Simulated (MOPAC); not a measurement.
**C5H10O (2-pentanone) at RM1**

Wanted: a geometry optimisation of C5H10O (2-pentanone). 

The results are computed with MOPAC 23.2.5.

10 further runs of the same task are left out: 10 set aside as unsound or not needed.

**Measured values to compare with.**

CRC Handbook of Chemistry and Physics quotes, for the gas at 298.15 K: heat of formation -61.9 kcal/mol.

How close the calculation comes is told below.

**1. The molecule**

C5H10O: 16 atoms, total charge 0, spin state singlet. As SMILES, `CCCC(C)=O`. All atoms were displaced at random from a relaxed shape. The run starts from this shape.

Bond lengths: C1–C2 1.546 Å, C2–C3 1.559 Å, C3–C4 1.504 Å, C4–C5 1.498 Å, C4–O6 1.201 Å, C1–H7 1.053 Å, C1–H8 1.099 Å, C1–H9 1.095 Å, C2–H10 1.076 Å, C2–H11 1.076 Å, C3–H12 1.098 Å, C3–H13 1.099 Å, C5–H14 1.096 Å, C5–H15 1.069 Å, C5–H16 1.108 Å. Some angles: C1–C2–C3 111.9°, C2–C3–C4 113.5°, C3–C4–C5 117.1°, C3–C4–O6 120.6°, C5–C4–O6 122.3°, C1–C2–H10 108.3°, C1–C2–H11 109.4°, C3–C2–H10 109.8°, C3–C2–H11 109.3°, C2–C1–H7 112.2°.

**2. A structure relaxation at RM1**

File calc.mop:

```
RM1 EF GNORM=0.05 DISP PRECISE BONDS CYCLES=300 AUX(PRECISION=6) T=10M THREADS=1
C5H10O, RM1

C     -0.578660     1.803555     0.179020
C     -0.995627     0.520375    -0.574783
C      0.239350    -0.279167    -1.092048
C      1.150425    -0.752683     0.006712
C      0.537169    -1.586139     1.089944
O      2.322371    -0.493135    -0.017744
H     -1.409536     2.342178     0.536307
H      0.067793     1.565003     1.035112
H      0.016032     2.445719    -0.479617
H     -1.572827    -0.092402     0.095487
H     -1.622657     0.784279    -1.408032
H     -0.151302    -1.153389    -1.629633
H      0.822175     0.324291    -1.802095
H      1.334302    -2.076057     1.660846
H     -0.058685    -0.979161     1.738002
H     -0.125782    -2.370576     0.674766
```

Run with:

```sh
$ mopac calc.mop
```

calc.out:

```text
MOPAC v23.2.5
RM1 CALCULATION RESULTS
[...]
 *  GNORM      - EXIT WHEN GRADIENT NORM DROPS BELOW 0.050
[...]
           Empirical Formula: C5 H10 O  =    16 atoms
      MOLECULAR POINT GROUP   :   C1
[...]
 CYCLE:     1 TIME:   0.008 TIME LEFT: 10.00M  GRAD.:   115.158 HEAT: -57.73168
[...]
 CYCLE:    57 TIME:   0.000 TIME LEFT: 10.00M  GRAD.:     0.046 HEAT: -61.99566
[...]
     SCF FIELD WAS ACHIEVED
[...]
                              SUM =        -61.99566 KCAL/MOL = FINAL HEAT OF FORMATION
          TOTAL ENERGY            =      -1085.90098 EV
          ELECTRONIC ENERGY       =      -4373.84240 EV
          CORE-CORE REPULSION     =       3287.94142 EV
          COSMO AREA              =        134.38 SQUARE ANGSTROMS
          COSMO VOLUME            =        127.69 CUBIC ANGSTROMS
          GRADIENT NORM           =          0.04623          =       0.01156 PER ATOM
          IONIZATION POTENTIAL    =         10.390501 EV
          HOMO LUMO ENERGIES (EV) =        -10.391  1.161
          NO. OF FILLED LEVELS    =         18
          MOLECULAR WEIGHT        =         86.1334         POINT GROUP:  C1
[...]
                             CARTESIAN COORDINATES
   1    C       -0.511635862     1.747329922     0.166291159
   2    C       -0.976380044     0.498736635    -0.563868934
   3    C        0.208586726    -0.288829686    -1.111099556
   4    C        1.127700700    -0.721673563     0.003016792
   5    C        0.530190887    -1.586074334     1.073692221
   6    O        2.299496751    -0.394766425     0.027924807
   7    H       -1.359136858     2.353519933     0.518074488
   8    H        0.097056818     1.515337974     1.052361668
   9    H        0.099636091     2.400110576    -0.473688620
  10    H       -1.601769821    -0.134137030     0.100573172
  11    H       -1.656766177     0.774167830    -1.398317249
  12    H       -0.135025589    -1.187277317    -1.666277949
  13    H        0.758886918     0.312779017    -1.866539720
[...]
              NET ATOMIC CHARGES AND DIPOLE CONTRIBUTIONS
  ATOM NO.   TYPE          CHARGE      No. of ELECS.   s-Pop       p-Pop
    1          C          -0.185790        4.1858     1.15629     3.02950
    2          C          -0.095264        4.0953     1.16350     2.93176
    3          C          -0.207001        4.2070     1.17896     3.02804
    4          C           0.292321        3.7077     1.21385     2.49383
    5          C          -0.270059        4.2701     1.16400     3.10606
    6          O          -0.315290        6.3153     1.90482     4.41047
    7          H           0.059977        0.9400     0.94002
    8          H           0.062938        0.9371     0.93706
    9          H           0.068366        0.9316     0.93163
   10          H           0.061635        0.9384     0.93837
   11          H           0.064022        0.9360     0.93598
   12          H           0.086476        0.9135     0.91352
[...]
 DIPOLE           X         Y         Z       TOTAL
 POINT-CHG.    -2.379    -0.483    -0.014     2.427
 HYBRID        -0.376    -0.140     0.026     0.402
 SUM           -2.754    -0.623     0.011     2.824
[...]
 * JOB ENDED NORMALLY *
[...]
```

It took 0.28 s on 1 thread of Arm Neoverse N1, shared host.

Step by step:

| step | energy from the first frame kept (eV) | largest force (eV/Å) |
| --- | --- | --- |
| 0 | 0.0000 | 2.2591 |
| 3 | -0.1557 | 0.4439 |
| 6 | -0.1653 | 0.6314 |
| 9 | -0.1748 | 0.2395 |
| 12 | -0.1772 | 0.1006 |
| 15 | -0.1792 | 0.1132 |
| 18 | -0.1810 | 0.0623 |
| 21 | -0.1825 | 0.0351 |
| 24 | -0.1830 | 0.0278 |
| 27 | -0.1835 | 0.0235 |
| 30 | -0.1839 | 0.0241 |
| 33 | -0.1843 | 0.0133 |
| 36 | -0.1845 | 0.0102 |
| 39 | -0.1846 | 0.0099 |
| 42 | -0.1847 | 0.0117 |
| 45 | -0.1848 | 0.0081 |
| 48 | -0.1848 | 0.0084 |
| 51 | -0.1849 | 0.0054 |
| 54 | -0.1849 | 0.0014 |
| 56 | -0.1849 | 0.0009 |

After the run. Bond lengths: C1–C2 1.519 Å, C2–C3 1.524 Å, C3–C4 1.508 Å, C4–C5 1.500 Å, C4–O6 1.217 Å, C1–H7 1.100 Å, C1–H8 1.100 Å, C1–H9 1.100 Å, C2–H10 1.110 Å, C2–H11 1.111 Å, C3–H12 1.111 Å, C3–H13 1.112 Å, C5–H14 1.100 Å, C5–H15 1.100 Å, C5–H16 1.099 Å. Some angles: C1–C2–C3 111.1°, C2–C3–C4 110.9°, C3–C4–C5 116.7°, C3–C4–O6 121.7°, C5–C4–O6 121.6°, C1–C2–H10 110.7°, C1–C2–H11 110.1°, C3–C2–H10 111.0°, C3–C2–H11 109.5°, C2–C1–H7 111.8°.

**3. Summary of results**

Level: RM1.

| quantity | value |
| --- | --- |
| total energy at the end | -39.90612 Eh |
| dipole moment | 2.82 D |
| HOMO energy | -10.39 eV |
| LUMO energy | 1.16 eV |
| HOMO–LUMO gap | 11.55 eV |
| heat of formation | -62.0 kcal/mol |

In words: At the final geometry: Bond lengths: C1–C2 1.519 Å, C2–C3 1.524 Å, C3–C4 1.508 Å, C4–C5 1.500 Å, C4–O6 1.217 Å, C1–H7 1.100 Å, C1–H8 1.100 Å, C1–H9 1.100 Å, C2–H10 1.110 Å, C2–H11 1.111 Å, C3–H12 1.111 Å, C3–H13 1.112 Å, C5–H14 1.100 Å, C5–H15 1.100 Å, C5–H16 1.099 Å. Some angles: C1–C2–C3 111.1°, C2–C3–C4 110.9°, C3–C4–C5 116.7°, C3–C4–O6 121.7°, C5–C4–O6 121.6°, C1–C2–H10 110.7°, C1–C2–H11 110.1°, C3–C2–H10 111.0°, C3–C2–H11 109.5°, C2–C1–H7 111.8°. The optimisation took 56 steps and changed the energy by -0.185 eV. The measured heat of formation at 298 K is -61.9 kcal/mol (CRC Handbook of Chemistry and Physics); the method is off by -0.1 kcal/mol.
